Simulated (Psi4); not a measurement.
# HF (hydrogen fluoride) at SVWN5/cc-pVTZ

Aim: the vertical singlet–triplet gap of HF (hydrogen fluoride) at SVWN5/cc-pVTZ, from 2 runs. 

The results are computed with Psi4 1.11.

1 further run of the same task is left out (set aside as unsound or not needed).

**Measured values to compare with.**

From NIST CCCBDB, for the gas: dipole moment 1.82 D.

The runs below are set against these values where they give the same quantity.

## 1. The system as given

The species is HF (2 atoms), meant as a singlet with charge 0. SMILES: `F`. The shape is that of a PBE0-D4/def2-TZVP optimisation.

Bond lengths: F1–H2 0.920 Å.

## 2. The energy at SVWN5/cc-pVTZ

input.inp

```
memory 1.6 GB

molecule system {
  0 1
  F
  H 1 r2

  r2 = 0.919961
  symmetry c1
  no_reorient
  no_com
}

set globals {
  basis                cc-pVTZ
  puream               true
  e_convergence        1e-09
  d_convergence        1e-08
  scf_type             pk
  dft_radial_points    99
  dft_spherical_points 590
}

e_tot, wfn = energy('scf', dft_functional={"name": "SVWN5", "x_functionals": {"LDA_X": {}}, "c_functionals": {"LDA_C_VWN": {}}}, return_wfn=True)
```

On the command line:

```sh
$ psi4 -n 1 input.inp input.out
```

input.out:

```text
Psi4 1.11 release

   => Loading Basis Set <=

    Name: CC-PVTZ
    Role: ORBITAL
    Keyword: BASIS

         ---------------------------------------------------------
                                   SCF
                              RKS Reference
                        1 Threads,   1525 MiB Core
         ---------------------------------------------------------

  ==> Geometry <==

    Molecular point group: c1
    Full point group: C_inf_v

    Geometry (in Angstrom), charge = 0, multiplicity = 1:

       Center              X                  Y                   Z               Mass
    ------------   -----------------  -----------------  -----------------  -----------------
         F            0.000000000000     0.000000000000    -0.046343554389    18.998403162730
         H            0.000000000000     0.000000000000     0.873617445611     1.007825032230

  Running in c1 symmetry.

  Rotational constants: A = ************  B =     20.81233  C =     20.81233 [cm^-1]
  Rotational constants: A = ************  B = 623937.86647  C = 623937.86647 [MHz]
  Nuclear repulsion =    5.176953040433236

  Charge       = 0
  Multiplicity = 1
  Electrons    = 10
  Nalpha       = 5
  Nbeta        = 5

  ==> Algorithm <==

  SCF Algorithm Type is PK.
  DIIS enabled.
  MOM disabled.
  Fractional occupation disabled.
  Guess Type is SAD.
  Energy threshold   = 1.00e-09
  Density threshold  = 1.00e-08
  Integral threshold = 1.00e-12

  ==> Primary Basis <==

  Basis Set: CC-PVTZ
    Blend: CC-PVTZ
    Number of shells: 16
    Number of basis functions: 44
    Number of Cartesian functions: 50
    Spherical Harmonics?: true
    Max angular momentum: 3

  ==> DFT Potential <==

   => LibXC <=

    Version 7.1.2

   => Composite Functional: SVWN5 <=

    Slater exchange
    Vosko, Wilk & Nusair (VWN5)

    Deriv               =              1
    GGA                 =          FALSE
    Meta                =          FALSE

    Exchange Hybrid     =          FALSE
    MP2 Hybrid          =          FALSE

   => Exchange Functionals <=

    1.0000         XC_LDA_X

   => Correlation Functionals <=

    1.0000     XC_LDA_C_VWN

   => LibXC Density Thresholds  <==

    XC_LDA_C_VWN:  1.00E-15
    XC_LDA_X:  1.00E-15

   => Molecular Quadrature <=

    Radial Scheme          =       TREUTLER
    Pruning Scheme         =           NONE
    Nuclear Scheme         =       TREUTLER

    Blocking Scheme        =         OCTREE
    BS radius alpha        =              1
    Pruning alpha          =              1
    Radial Points          =             99
    Spherical Points       =            590
    Total Points           =         114115
    Total Blocks           =            911
    Max Points             =            256
    Max Functions          =             44
    Weights Tolerance      =       1.00E-15

  ==> Integral Setup <==

  Using in-core PK algorithm.
   Calculation information:
      Number of atoms:                   2
      Number of AO shells:              16
      Number of primitives:             34
      Number of atomic orbitals:        50
      Number of basis functions:        44

      Integral cutoff                 1.00e-12
      Number of threads:                 1

  Performing in-core PK
  Using 981090 doubles for integral storage.
  We computed 9316 shell quartets total.
  Whereas there are 9316 unique shell quartets.

  ==> DiskJK: Disk-Based J/K Matrices <==

    J tasked:                  Yes
    K tasked:                   No
    wK tasked:                  No
    Memory [MiB]:             1109
    Schwarz Cutoff:          1E-12

  Cached 100.0% of DFT collocation blocks in 0.034 [GiB].

  Minimum eigenvalue in the overlap matrix is 3.7992453861E-03.
  Reciprocal condition number of the overlap matrix is 9.7556459039E-04.
    Using symmetric orthogonalization.

  ==> Pre-Iterations <==

  SCF Guess: Superposition of Atomic Densities via on-the-fly atomic UHF (no occupation information).

   -------------------------
    Irrep   Nso     Nmo
   -------------------------
     A         44      44
   -------------------------
    Total      44      44
   -------------------------

  ==> Iterations <==

                        Total Energy        Delta E     RMS |[F,P]|

   @RKS iter SAD:   -99.62456326659199   -9.96246e+01   0.00000e+00
   @RKS iter   1:   -99.77609359577470   -1.51530e-01   1.02773e-02 DIIS/ADIIS
   @RKS iter   2:   -99.64156085051658    1.34533e-01   1.90483e-02 DIIS/ADIIS
   @RKS iter   3:   -99.83365076363987   -1.92090e-01   8.45729e-04 DIIS/ADIIS
   @RKS iter   4:   -99.83395638659064   -3.05623e-04   1.28005e-04 DIIS/ADIIS
   @RKS iter   5:   -99.83396590345315   -9.51686e-06   2.51604e-05 DIIS
   @RKS iter   6:   -99.83396624427208   -3.40819e-07   7.43474e-07 DIIS
   @RKS iter   7:   -99.83396624462054   -3.48464e-10   9.70712e-08 DIIS
   @RKS iter   8:   -99.83396624462748   -6.93490e-12   4.70056e-09 DIIS
  Energy and wave function converged.

  ==> Post-Iterations <==

   Electrons on quadrature grid:
      Ntotal   =   10.0000000037 ; deviation = 3.713e-09

    Orbital Energies [Eh]
    ---------------------

    Doubly Occupied:

       1A    -24.067116     2A     -1.080156     3A     -0.481622
       4A     -0.341979     5A     -0.341979

    Virtual:

       6A      0.005887     7A      0.344939     8A      0.598031
       9A      0.603862    10A      0.603862    11A      0.743975
      12A      0.743975    13A      1.123059    14A      1.266200
      15A      1.854956    16A      1.854956    17A      1.965801
      18A      2.145720    19A      2.145720    20A      2.777754
      21A      3.177059    22A      3.177059    23A      3.463050
      24A      3.463050    25A      3.807293    26A      3.839842
      27A      3.839842    28A      4.590331    29A      4.701463
      30A      4.701463    31A      5.621262    32A      6.761452
      33A      6.761452    34A      6.947150    35A      6.947150
      36A      7.748232    37A      7.748232    38A      7.794694
      39A      8.152849    40A      8.152849    41A      8.595928
      42A      8.595928    43A      8.933521    44A     11.609988

    Final Occupation by Irrep:
              A
    DOCC [     5 ]
    NA   [     5 ]
    NB   [     5 ]

  @RKS Final Energy:   -99.83396624462748

   => Energetics <=

    Nuclear Repulsion Energy =              5.1769530404332356
    One-Electron Energy =                -150.4698634689610515
    Two-Electron Energy =                  55.6184556997436204
    DFT Exchange-Correlation Energy =     -10.1595115158432776
    Empirical Dispersion Energy =           0.0000000000000000
    VV10 Nonlocal Energy =                  0.0000000000000000
    Total Energy =                        -99.8339662446274758

Computation Completed

Properties will be evaluated at   0.000000,   0.000000,   0.000000 [a0]

Properties computed using the SCF density matrix

 Multipole Moments:

 ------------------------------------------------------------------------------------
     Multipole            Electronic (a.u.)      Nuclear  (a.u.)        Total (a.u.)
 ------------------------------------------------------------------------------------

 L = 1.  Multiply by 2.5417464519 to convert [e a0] to [Debye]
 Dipole X            :          0.0000000            0.0000000            0.0000000
 Dipole Y            :         -0.0000000            0.0000000           -0.0000000
 Dipole Z            :         -0.1421884            0.8627081            0.7205196
 Magnitude           :                                                    0.7205196

 ------------------------------------------------------------------------------------

	total time  =          2 seconds =       0.03 minutes

    Psi4 run time: 0:00:01.47
```

It took 2.4 s on 1 thread of Intel Xeon 6975P-C (Granite Rapids), shared host; peak memory 0.27 GiB.

## 3. The triplet, same level

fh.xyz

```xyz
2
FH
F     -0.390000     0.144600    -0.196400
H      0.390000    -0.144600     0.196400
```

fh.py

```python
import psi4

psi4.set_memory('1600 MB')
psi4.set_num_threads(1)
psi4.set_output_file('fh.out', False)

with open('fh.xyz') as f:
    atoms = ''.join(f.readlines()[2:])
m = psi4.geometry('0 3\n' + atoms + 'symmetry c1')

psi4.set_options({
    'basis': 'cc-pVTZ',
    'reference': 'uks',
    'puream': True,
    'e_convergence': 1e-09,
    'd_convergence': 1e-08,
    'scf_type': 'pk',
    'dft_radial_points': 99,
    'dft_spherical_points': 590,
    'maxiter': 100,
})

energy_value = psi4.energy("scf", dft_functional={"name": "SVWN5", "x_functionals": {"LDA_X": {}}, "c_functionals": {"LDA_C_VWN": {}}})
print('E =', round(energy_value, 9))
for k, v in sorted(psi4.core.scalar_variables().items()):
    print(f'{k:45s} {v:18.10f}')
```

On the command line:

```sh
$ python fh.py
```

fh.out:

```text
Psi4 1.11 release

   => Loading Basis Set <=

    Name: CC-PVTZ
    Role: ORBITAL
    Keyword: BASIS

         ---------------------------------------------------------
                                   SCF
                              UKS Reference
                        1 Threads,   1525 MiB Core
         ---------------------------------------------------------

  ==> Geometry <==

    Molecular point group: c1
    Full point group: C_inf_v

    Geometry (in Angstrom), charge = 0, multiplicity = 3:

       Center              X                  Y                   Z               Mass
    ------------   -----------------  -----------------  -----------------  -----------------
         F            0.000000000000    -0.000000000000    -0.046343560919    18.998403162730
         H           -0.000000000000     0.000000000000     0.873617568695     1.007825032230

  Running in c1 symmetry.

  Rotational constants: A = ************  B =     20.81232  C =     20.81232 [cm^-1]
  Rotational constants: A = ************  B = 623937.69066  C = 623937.69066 [MHz]
  Nuclear repulsion =    5.176952311050555

  Charge       = 0
  Multiplicity = 3
  Electrons    = 10
  Nalpha       = 6
  Nbeta        = 4

  ==> Algorithm <==

  SCF Algorithm Type is PK.
  DIIS enabled.
  MOM disabled.
  Fractional occupation disabled.
  Guess Type is SAD.
  Energy threshold   = 1.00e-09
  Density threshold  = 1.00e-08
  Integral threshold = 1.00e-12

  ==> Primary Basis <==

  Basis Set: CC-PVTZ
    Blend: CC-PVTZ
    Number of shells: 16
    Number of basis functions: 44
    Number of Cartesian functions: 50
    Spherical Harmonics?: true
    Max angular momentum: 3

  ==> DFT Potential <==

   => LibXC <=

    Version 7.1.2

   => Composite Functional: SVWN5 <=

    Slater exchange
    Vosko, Wilk & Nusair (VWN5)

    Deriv               =              1
    GGA                 =          FALSE
    Meta                =          FALSE

    Exchange Hybrid     =          FALSE
    MP2 Hybrid          =          FALSE

   => Exchange Functionals <=

    1.0000         XC_LDA_X

   => Correlation Functionals <=

    1.0000     XC_LDA_C_VWN

   => LibXC Density Thresholds  <==

    XC_LDA_C_VWN:  1.00E-15
    XC_LDA_X:  1.00E-15

   => Molecular Quadrature <=

    Radial Scheme          =       TREUTLER
    Pruning Scheme         =           NONE
    Nuclear Scheme         =       TREUTLER

    Blocking Scheme        =         OCTREE
    BS radius alpha        =              1
    Pruning alpha          =              1
    Radial Points          =             99
    Spherical Points       =            590
    Total Points           =         114115
    Total Blocks           =            913
    Max Points             =            256
    Max Functions          =             44
    Weights Tolerance      =       1.00E-15

  ==> Integral Setup <==

  Using in-core PK algorithm.
   Calculation information:
      Number of atoms:                   2
      Number of AO shells:              16
      Number of primitives:             34
      Number of atomic orbitals:        50
      Number of basis functions:        44

      Integral cutoff                 1.00e-12
      Number of threads:                 1

  Performing in-core PK
  Using 981090 doubles for integral storage.
  We computed 9316 shell quartets total.
  Whereas there are 9316 unique shell quartets.

  ==> DiskJK: Disk-Based J/K Matrices <==

    J tasked:                  Yes
    K tasked:                   No
    wK tasked:                  No
    Memory [MiB]:             1109
    Schwarz Cutoff:          1E-12

  Cached 100.0% of DFT collocation blocks in 0.034 [GiB].

  Minimum eigenvalue in the overlap matrix is 3.7992477239E-03.
  Reciprocal condition number of the overlap matrix is 9.7556522730E-04.
    Using symmetric orthogonalization.

  ==> Pre-Iterations <==

  SCF Guess: Superposition of Atomic Densities via on-the-fly atomic UHF (no occupation information).

   -------------------------
    Irrep   Nso     Nmo
   -------------------------
     A         44      44
   -------------------------
    Total      44      44
   -------------------------

  ==> Iterations <==

                        Total Energy        Delta E     RMS |[F,P]|

   @UKS iter SAD:   -99.62456322705920   -9.96246e+01   0.00000e+00
   @UKS iter   1:   -99.43297475290927    1.91588e-01   3.76787e-03 ADIIS/DIIS
   @UKS iter   2:   -99.43011374720436    2.86101e-03   5.32566e-03 ADIIS/DIIS
   @UKS iter   3:   -99.44113294632578   -1.10192e-02   1.81797e-03 ADIIS/DIIS
   @UKS iter   4:   -99.44190977051178   -7.76824e-04   1.20655e-03 ADIIS/DIIS
   @UKS iter   5:   -99.44226447284791   -3.54702e-04   7.70641e-04 ADIIS/DIIS
   @UKS iter   6:   -99.44247243935594   -2.07967e-04   2.52044e-04 ADIIS/DIIS
   @UKS iter   7:   -99.44249871278660   -2.62734e-05   1.62525e-05 DIIS
   @UKS iter   8:   -99.44249886158480   -1.48798e-07   2.74564e-06 DIIS
   @UKS iter   9:   -99.44249886520494   -3.62014e-09   2.13140e-07 DIIS
   @UKS iter  10:   -99.44249886523212   -2.71854e-11   1.37894e-08 DIIS
   @UKS iter  11:   -99.44249886523221   -8.52651e-14   6.48069e-09 DIIS
  Energy and wave function converged.

  ==> Post-Iterations <==

   Electrons on quadrature grid:
      Nalpha   =    6.0000000018 ; deviation = 1.788e-09
      Nbeta    =    4.0000000020 ; deviation = 2.024e-09
      Ntotal   =   10.0000000038 ; deviation = 3.812e-09

   @Spin Contamination Metric:   7.747832058E-04
   @S^2 Expected:                2.000000000E+00
   @S^2 Observed:                2.000774783E+00
   @S   Expected:                1.000000000E+00
   @S   Observed:                1.000000000E+00

    Orbital Energies [Eh]
    ---------------------

    Alpha Occupied:

       1A    -24.377711     2A     -1.334920     3A     -0.697914
       4A     -0.659283     5A     -0.576928     6A     -0.073674

    Alpha Virtual:

       7A      0.261468     8A      0.458693     9A      0.463088
      10A      0.494435    11A      0.621046    12A      0.639247
      13A      0.983978    14A      1.146996    15A      1.630439
      16A      1.630825    17A      1.862910    18A      1.938760
      19A      1.980651    20A      2.623671    21A      3.096041
      22A      3.096306    23A      3.372612    24A      3.388481
      25A      3.685724    26A      3.708405    27A      3.715931
      28A      4.438337    29A      4.457743    30A      4.498613
      31A      5.406656    32A      6.465311    33A      6.465365
      34A      6.685605    35A      6.685924    36A      7.478679
      37A      7.537470    38A      7.564665    39A      7.824956
      40A      7.825315    41A      8.293072    42A      8.355906
      43A      8.675382    44A     11.384111

    Beta Occupied:

       1A    -24.339066     2A     -1.259339     3A     -0.648236
       4A     -0.532385

    Beta Virtual:

       5A     -0.527359     6A     -0.009212     7A      0.321478
       8A      0.483677     9A      0.538034    10A      0.540337
      11A      0.680433    12A      0.681876    13A      1.044321
      14A      1.209691    15A      1.687288    16A      1.692374
      17A      1.908230    18A      2.007543    19A      2.012614
      20A      2.676812    21A      3.156676    22A      3.157429
      23A      3.436978    24A      3.438746    25A      3.777077
      26A      3.778436    27A      3.782052    28A      4.529940
      29A      4.546373    30A      4.550462    31A      5.463004
      32A      6.552731    33A      6.553672    34A      6.753108
      35A      6.757144    36A      7.580574    37A      7.581859
      38A      7.622782    39A      7.938413    40A      7.947520
      41A      8.394630    42A      8.396109    43A      8.739202
      44A     11.456291

    Final Occupation by Irrep:
              A
    DOCC [     4 ]
    SOCC [     2 ]
    NA   [     6 ]
    NB   [     4 ]

  @UKS Final Energy:   -99.44249886523221

   => Energetics <=

    Nuclear Repulsion Energy =              5.1769523110505551
    One-Electron Energy =                -147.9365544485938813
    Two-Electron Energy =                  53.3023271527686404
    DFT Exchange-Correlation Energy =      -9.9852238804575038
    Empirical Dispersion Energy =           0.0000000000000000
    VV10 Nonlocal Energy =                  0.0000000000000000
    Total Energy =                        -99.4424988652322099

  UHF NO Occupations:
  HONO-2 :    4  A 1.9998005
  HONO-1 :    5  A 1.0000000
  HONO-0 :    6  A 1.0000000
  LUNO+0 :    7  A 0.0001995
  LUNO+1 :    8  A 0.0001079
  LUNO+2 :    9  A 0.0000796
  LUNO+3 :   10  A 0.0000004

Computation Completed

Properties will be evaluated at   0.000000,   0.000000,   0.000000 [a0]

Properties computed using the SCF density matrix

 Multipole Moments:

 ------------------------------------------------------------------------------------
     Multipole            Electronic (a.u.)      Nuclear  (a.u.)        Total (a.u.)
 ------------------------------------------------------------------------------------

 L = 1.  Multiply by 2.5417464519 to convert [e a0] to [Debye]
 Dipole X            :          0.0000000           -0.0000000            0.0000000
 Dipole Y            :         -0.0000000            0.0000000           -0.0000000
 Dipole Z            :         -1.7787743            0.8627082           -0.9160661
 Magnitude           :                                                    0.9160661

 ------------------------------------------------------------------------------------

	total time  =          1 seconds =       0.02 minutes
```

On the terminal:

```text
E = -99.442498865
CURRENT ENERGY                                    -99.4424988652
CURRENT REFERENCE ENERGY                          -99.4424988652
DD SOLVATION ENERGY                                 0.0000000000
DFT FUNCTIONAL TOTAL ENERGY                       -99.4424988652
DFT TOTAL ENERGY                                  -99.4424988652
DFT VV10 ENERGY                                     0.0000000000
DFT XC ENERGY                                      -9.9852238805
GRID ELECTRONS ALPHA                                6.0000000018
GRID ELECTRONS BETA                                 4.0000000020
GRID ELECTRONS TOTAL                               10.0000000038
NUCLEAR REPULSION ENERGY                            5.1769523111
ONE-ELECTRON ENERGY                              -147.9365544486
PCM POLARIZATION ENERGY                             0.0000000000
PE ENERGY                                           0.0000000000
SCF ITERATION ENERGY                              -99.4424988652
SCF ITERATIONS                                     11.0000000000
SCF TOTAL ENERGY                                  -99.4424988652
TWO-ELECTRON ENERGY                                53.3023271528
XC GRID RADIAL POINTS                              99.0000000000
XC GRID SPHERICAL POINTS                          590.0000000000
XC GRID TOTAL POINTS                           114115.0000000000
```

It took 2.6 s on 1 thread of Intel Xeon 6975P-C (Granite Rapids), shared host; peak memory 0.27 GiB.

## 4. Results

At SVWN5/cc-pVTZ:

```
                                        quantity         value
                           singlet: total energy  -99.83397 Eh
                          singlet: dipole moment        1.83 D
                            singlet: HOMO energy      -9.31 eV
                            singlet: LUMO energy       0.16 eV
                          singlet: HOMO–LUMO gap       9.47 eV
                           triplet: total energy  -99.44250 Eh
                          triplet: dipole moment        2.33 D
     triplet: HOMO energy (highest over α and β)      -2.00 eV
                                   triplet: ⟨S²⟩         2.001
vertical energy of the triplet above the singlet     10.652 eV
```

What this shows: At this shape the triplet lies 10.65 eV (1028 kJ/mol) above the singlet. At SVWN5/cc-pVTZ: Experiment gives 1.82 D for the dipole moment (NIST CCCBDB), so the computed value is 0.01 D (0.6 %) too high.
